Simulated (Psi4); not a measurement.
# A workflow on COF2 (SMILES O=C(F)F)

Wanted: a geometry optimisation (B97-3c/def2-mTZVP), then the harmonic vibrations, then the energy (CCSD(T)/cc-pVDZ) of COF2. 

The calculation is run with Psi4 1.11.

**Measured values to compare with.**

From NIST CCCBDB, for the gas: dipole moment 0.95 D.

The runs below are set against these values where they give the same quantity.

## 1. The system as given

The species is COF2 (4 atoms), meant as a singlet with charge 0. SMILES: `O=C(F)F`. The coordinates come from a GFN2-xTB relaxation. The run starts from this shape.

Bond lengths: O1–C2 1.159 Å, C2–F3 1.317 Å, C2–F4 1.317 Å. Angles: O1–C2–F3 126.8°, O1–C2–F4 126.7°, F3–C2–F4 106.5°.

## 2. A structure relaxation at B97-3c/def2-mTZVP (density fitting) (run 1)

Input file calc.dat:

```
memory 1600 mb

molecule {
  O
  C 1 1.158979
  F 2 1.316599 1 126.78554
  F 2 1.316841 1 126.71138 3 179.97943
  units angstrom
  symmetry c1
}

set reference rks
set geom_maxiter 60

optimize("b97-3c")
```

Run with:

```
$ psi4 -i calc.dat -o calc.out -n 1
```

calc.out, cut to the lines that bear on the results:

```text
[...]
  Running in c1 symmetry.
[...]
  Nuclear repulsion =  120.047484390974404
[...]
  Multiplicity = 1
[...]
  Nalpha       = 16
  Nbeta        = 16
[...]
    Number of basis functions: 81
[...]
   @DF-RKS iter   1:  -312.72385858843091   -1.35779e-02   9.42729e-03 ADIIS/DIIS
[...]
   @DF-RKS iter   7:  -312.91236872980545   -5.68434e-13   9.92395e-09 DIIS
[...]
    Orbital Energies [Eh]
    ---------------------
    Doubly Occupied:
       1A    -24.319978     2A    -24.319962     3A    -18.798773
       4A    -10.149481     5A     -1.242141     6A     -1.174444
       7A     -1.037252     8A     -0.636719     9A     -0.570256
      10A     -0.521141    11A     -0.489862    12A     -0.427117
      13A     -0.424528    14A     -0.406780    15A     -0.365145
      16A     -0.316115
[...]
  @DF-RKS Final Energy:  -312.91236872980545
   => Energetics <=
    Nuclear Repulsion Energy =            118.9193316851458064
    One-Electron Energy =                -668.7602832990585284
    Two-Electron Energy =                 271.6350505684623045
    DFT Exchange-Correlation Energy =     -34.6916443263816419
    Empirical Dispersion Energy =          -0.0148233579734124
    VV10 Nonlocal Energy =                  0.0000000000000000
    Total Energy =                       -312.9123687298054506
[...]
 Multipole Moments:
 ------------------------------------------------------------------------------------
     Multipole            Electronic (a.u.)      Nuclear  (a.u.)        Total (a.u.)
 ------------------------------------------------------------------------------------
 L = 1.  Multiply by 2.5417464519 to convert [e a0] to [Debye]
 Dipole X            :          0.0000236           -0.0000478           -0.0000242
 Dipole Y            :         -0.0000492           -0.0000272           -0.0000763
 Dipole Z            :          1.5590007           -1.1703732            0.3886276
 Magnitude           :                                                    0.3886276
[...]
  -Total Gradient:
     Atom            X                  Y                   Z
    ------   -----------------  -----------------  -----------------
       1        0.000005673523     0.000002869374     0.000172448981
       2       -0.000014222904    -0.000020232818    -0.000121184819
       3        0.000004427635    -0.000070692742     0.000190528104
       4        0.000004436883     0.000087119149     0.000200346225
[...]
    Final optimized geometry and variables:
    Molecular point group: c1
    Full point group: C1
    Geometry (in Angstrom), charge = 0, multiplicity = 1:
    O
    C             1    1.175324
    F             2    1.325426      1  126.195474
    F             2    1.325463      1  126.192700      3  179.993623
    Psi4 run time: 0:00:19.23
[...]
```

The script printed:

```text
Optimizer: Optimization complete!
```

It took 20 s on 1 thread of Intel Xeon Platinum 8375C at 2.90GHz (Ice Lake), shared host; peak memory 0.44 GiB.

Steps, from the record of the run:

```csv
step,energy from the first frame kept (eV),largest force (eV/Å)
0,0.0000,1.6788
1,-0.0202,0.3013
2,0.0410,1.5859
3,-0.0175,0.3609
4,-0.0209,0.0304
5,-0.0209,0.0112
```

After the run. Bond lengths: O1–C2 1.175 Å, C2–F3 1.325 Å, C2–F4 1.325 Å. Angles: O1–C2–F3 126.2°, O1–C2–F4 126.2°, F3–C2–F4 107.6°.

## 3. The harmonic vibrations at B97-3c/def2-mTZVP (density fitting) (run 2)

Input file input.in:

```
memory 1600 MB

molecule {
  0 1
  O
  C 1 R2
  F 2 R3 1 A3
  F 2 R4 1 A4 3 D4

  R2 = 1.175323
  R3 = 1.325426
  A3 = 126.19547
  R4 = 1.325462
  A4 = 126.1927
  D4 = 179.99364
  units angstrom
}

set {
  t                          298.15
  rotational_symmetry_number 1
}

E, wfn = frequency("b97-3c", return_wfn=True)
```

Run with:

```
$ psi4 -n 1 input.in input.out
```

input.out, cut to the lines that bear on the results:

```text
[...]
  Running in c1 symmetry.
[...]
  Nuclear repulsion =  118.919355697449021
[...]
  Multiplicity = 1
[...]
  Nalpha       = 16
  Nbeta        = 16
[...]
    Number of basis functions: 81
[...]
   @DF-RKS iter   1:  -312.72462133206909   -5.77569e-02   9.38814e-03 DIIS/ADIIS
[...]
   @DF-RKS iter  12:  -312.91236820629325   -6.82121e-13   5.16145e-10 DIIS
[...]
    Orbital Energies [Eh]
    ---------------------
    Doubly Occupied:
       1A    -24.320018     2A    -24.319921     3A    -18.798773
       4A    -10.149480     5A     -1.242141     6A     -1.174444
       7A     -1.037253     8A     -0.636719     9A     -0.570256
      10A     -0.521141    11A     -0.489862    12A     -0.427117
      13A     -0.424528    14A     -0.406780    15A     -0.365145
      16A     -0.316115
[...]
  @DF-RKS Final Energy:  -312.91236820629325
   => Energetics <=
    Nuclear Repulsion Energy =            118.9193543404973639
    One-Electron Energy =                -668.7603273621065227
    Two-Electron Energy =                 271.6350727842324204
    DFT Exchange-Correlation Energy =     -34.6916445940202820
    Empirical Dispersion Energy =          -0.0148233748961950
    VV10 Nonlocal Energy =                  0.0000000000000000
    Total Energy =                       -312.9123682062932517
[...]
  -Total Gradient:
     Atom            X                  Y                   Z
    ------   -----------------  -----------------  -----------------
       1        0.000005663785     0.000100018125     0.000173493728
       2       -0.000014175843     0.000130435721    -0.000121680360
       3        0.000004401904    -0.000143003877     0.000342935345
       4        0.000004424097     0.000010552671     0.000034662204
[...]
  ==> Harmonic Vibrational Analysis <==
[...]
  Freq [cm^-1]                 570.6633            605.2395            757.5000
[...]
  IR activ [km/mol]             4.9574              2.7108             29.3962
[...]
  Freq [cm^-1]                 939.1589           1182.6590           1940.8975
[...]
  IR activ [km/mol]            58.5742             423.4618            436.0869
[...]
  Total E_0, Enthalpy at 0 [K]                                                         -312.89870857 [Eh]
[...]
  Total H, Enthalpy at  298.15 [K]                                                     -312.89444105 [Eh]
[...]
  Total G, Gibbs energy at  298.15 [K]                                                 -312.92454826 [Eh]
[...]
```

On the terminal:

```text
Warning: used thermodynamics relations inappropriate for low-frequency modes: ['570.6633' '605.2395']
```

Wall time 66 s (1 thread of Intel Xeon Platinum 8375C at 2.90GHz (Ice Lake), shared host); peak memory 0.43 GiB.

## 4. A single-point energy at CCSD(T)/cc-pVDZ (run 3)

Input file cf2o.in:

```
memory 1.6 GB

molecule molecule1 {
  0 1
  O
  C 1 r2
  F 2 r3 1 a3
  F 2 r4 1 a4 3 d4

  r2 = 1.175323
  r3 = 1.325426
  a3 = 126.19547
  r4 = 1.325462
  a4 = 126.1927
  d4 = 179.99364
  units angstrom
  symmetry c1
}

set {
  scf_type    pk
  freeze_core true
}

energy("ccsd(t)/cc-pVDZ")
```

Run with:

```
$ psi4 -i cf2o.in -o cf2o.out -n 1
```

cf2o.out, cut to the lines that bear on the results:

```text
[...]
  Running in c1 symmetry.
[...]
  Nuclear repulsion =  118.919355697448992
[...]
  Multiplicity = 1
[...]
  Nalpha       = 16
  Nbeta        = 16
[...]
    Number of basis functions: 56
[...]
   @RHF iter   1:  -311.49337061343704   -5.61854e-01   1.06559e-02 DIIS/ADIIS
[...]
   @RHF iter  12:  -311.63161921383477   -7.38964e-13   2.63305e-09 DIIS
[...]
    Orbital Energies [Eh]
    ---------------------
    Doubly Occupied:
       1A    -26.390096     2A    -26.390060     3A    -20.626281
       4A    -11.541402     5A     -1.752981     6A     -1.678761
       7A     -1.478415     8A     -0.949092     9A     -0.854693
      10A     -0.805932    11A     -0.797724    12A     -0.717582
      13A     -0.699898    14A     -0.694104    15A     -0.572356
      16A     -0.553316
[...]
  @RHF Final Energy:  -311.63161921383477
   => Energetics <=
    Nuclear Repulsion Energy =            118.9193556974489923
    One-Electron Energy =                -668.0965625434239428
    Two-Electron Energy =                 237.5455876321402116
    Total Energy =                       -311.6316192138347674
[...]
 Multipole Moments:
 ------------------------------------------------------------------------------------
     Multipole            Electronic (a.u.)      Nuclear  (a.u.)        Total (a.u.)
 ------------------------------------------------------------------------------------
 L = 1.  Multiply by 2.5417464519 to convert [e a0] to [Debye]
 Dipole X            :          0.0000037           -0.0000477           -0.0000440
 Dipole Y            :         -0.0000560           -0.0000269           -0.0000829
 Dipole Z            :          1.5752492           -1.1703728            0.4048763
 Magnitude           :                                                    0.4048764
[...]
      * MP2 total energy                      = -312.310210928149900
[...]
      * CCSD total energy                     = -312.314179660589275
[...]
      * CCSD(T) total energy                  = -312.331584035503226
[...]
```

Run time: 6.9 s. Hardware: 1 thread of Intel Xeon Platinum 8375C at 2.90GHz (Ice Lake), shared host; peak memory 0.26 GiB.

## 5. Summary of results

| quantity | value |
| --- | --- |
| run 1, B97-3c/def2-mTZVP: total energy at the end | -312.91237 Eh |
| run 1, B97-3c/def2-mTZVP: dipole moment | 0.99 D |
| run 1, B97-3c/def2-mTZVP: HOMO energy | -8.60 eV |
| run 1, B97-3c/def2-mTZVP: LUMO energy | -1.77 eV |
| run 1, B97-3c/def2-mTZVP: HOMO–LUMO gap | 6.83 eV |
| run 2, B97-3c/def2-mTZVP: lowest harmonic wavenumber | 571 cm⁻¹ |
| run 2, B97-3c/def2-mTZVP: highest harmonic wavenumber | 1941 cm⁻¹ |
| run 2, B97-3c/def2-mTZVP: zero-point energy | 35.9 kJ/mol |
| run 3, CCSD(T)/cc-pVDZ: total energy | -312.33158 Eh |
| run 3, CCSD(T)/cc-pVDZ: HOMO energy (Hartree–Fock orbitals) | -15.06 eV |
| run 3, CCSD(T)/cc-pVDZ: LUMO energy (Hartree–Fock orbitals) | 4.42 eV |
| run 3, CCSD(T)/cc-pVDZ: HOMO–LUMO gap (Hartree–Fock orbitals) | 19.48 eV |
| run 3, CCSD(T)/cc-pVDZ: correlation energy (4 core orbitals frozen) | -700.0 mEh |
| run 3, CCSD(T)/cc-pVDZ: (T) correction | -17.40 mEh |
| run 3, CCSD(T)/cc-pVDZ: T1 diagnostic | 0.014 |

What this shows: The program (run 2, B97-3c/def2-mTZVP) took a symmetry number of 1 where this shape has 2, so the entropy in its output is too high by R ln(2/1) = 1.38 cal/(mol K). The optimisation (run 1, B97-3c/def2-mTZVP) took 6 steps and changed the energy by -0.021 eV. At B97-3c/def2-mTZVP: Experiment gives 0.95 D for the dipole moment (NIST CCCBDB), so the computed value is 0.04 D (4 %) too high. All 6 modes (run 2, B97-3c/def2-mTZVP) are real, so the shape is a minimum at this level. The triples (run 3, CCSD(T)/cc-pVDZ) make up 2.5 % of the correlation energy.
